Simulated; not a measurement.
We consider rock-salt BaSe, described by PBE0-D3(BJ) (PAW).

Numerical settings: plane-wave cutoff 460 eV, 8×8×8 k mesh, Fermi–Dirac smearing 0.01 eV, scalar-relativistic PAW data made under PBE.

A third-order Birch–Murnaghan fit to the energies gives V0 = 35.059 Å³/atom, B0 = 42.0 GPa, B′ = 4.5.

```json
[
 {"V (Å³/atom)": "33.297", "P (GPa)": "?"},
 {"V (Å³/atom)": "34.173", "P (GPa)": "1.139"},
 {"V (Å³/atom)": "35.276", "P (GPa)": "-0.256"},
 {"V (Å³/atom)": "35.926", "P (GPa)": "-0.971"},
 {"V (Å³/atom)": "36.802", "P (GPa)": "?"}
]
```

**Question.** Estimate the withheld pressures from this fit; the answers are the runs' own values.

**Answer.** 
- 33.297, P (GPa): 2.432
- 36.802, P (GPa): -1.829

The formula P = (3/2) B0 (x^(7/3) − x^(5/3)) [1 + (3/4)(B′ − 4)(x^(2/3) − 1)] with x = V0/V meets the computed pressures within 0.01 GPa when these rounded values are put in.

Measured, for comparison: equilibrium volume per atom 35.85 Å³/atom (room temperature, no zero-point or thermal correction; as tabulated in Lucero et al. (2012), arXiv:1111.4515). Computed (rounded) less measured: equilibrium volume per atom -2.2 %.

Spin–orbit coupling is not included.

The computed numbers hold no vibrational or temperature effects.
